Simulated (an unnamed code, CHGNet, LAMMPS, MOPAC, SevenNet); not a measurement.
**Zone-centre TO phonon frequency of 3C-SiC: levels of theory against measurement**

Reference value: 796 cm⁻¹ (measured, temperature not stated, no zero-point or thermal correction; as tabulated in Wang et al. (1996), arXiv:mtrl-th/9510002).

```json
[
 {"level (code)": "EDIP SiC.edip (LAMMPS)", "value (cm⁻¹)": "1094", "cell (Å³/atom)": "10.38"},
 {"level (code)": "PM7 semi-empirical Hartree-Fock (MOPAC)", "value (cm⁻¹)": "799", "cell (Å³/atom)": "11.25"},
 {"level (code)": "CHGNet-r²SCAN", "value (cm⁻¹)": "266", "cell (Å³/atom)": "10.32"},
 {"level (code)": "SevenNet-0", "value (cm⁻¹)": "720", "cell (Å³/atom)": "10.49"},
 {"level (code)": "LDA (unnamed code)", "value (cm⁻¹)": "798", "cell (Å³/atom)": "10.14"},
 {"level (code)": "PBE (unnamed code)", "value (cm⁻¹)": "[?]", "cell (Å³/atom)": "10.50"},
 {"level (code)": "r²SCAN (unnamed code)", "value (cm⁻¹)": "798", "cell (Å³/atom)": "10.33"}
]
```

### Question
Some entries are withheld; supply them.

### Answer

- PBE (unnamed code), value (cm⁻¹): 775

Differences against the reference: EDIP SiC.edip +37 %, PM7 semi-empirical Hartree-Fock (MOPAC) +0.4 %, CHGNet-r²SCAN -67 %, SevenNet-0 -9.5 %, LDA +0.3 %, PBE -2.6 %, r²SCAN +0.3 %.

Once the reference is moved by up to 3.0 % (a margin picked here for doubts on the reference and the settings, and for temperature and zero-point motion) and values within 0.7 % count as equal, the nearest can be LDA (+0.3 %), r²SCAN (+0.3 %), PM7 semi-empirical Hartree-Fock (MOPAC) (+0.4 %) or PBE (-2.6 %). Farthest off among them: CHGNet-r²SCAN (-67 %).

The reference isn't brought to a static lattice, while the calculations are for one, so the differences are not the levels' errors alone.  PM7 semi-empirical Hartree-Fock (MOPAC): the method was fitted mainly to molecules. PM7 semi-empirical Hartree-Fock (MOPAC): the run uses a supercell at the zone centre in place of a k mesh. Each level is taken at its own relaxed cell. Cutoffs and k meshes differ between the levels. The unnamed code's density-functional and Hartree–Fock values are scalar-relativistic unless marked +SOC, with PAW data made under PBE.

Empirical potentials (EDIP SiC.edip) are fitted to chosen data: where that held the value shown, agreement is built in, and what lay outside the fit can be far off. Machine-learned potentials (CHGNet-r²SCAN, SevenNet-0) are trained on DFT data: a solid inside that data is no test of them.

Differences are worked out from the printed values.
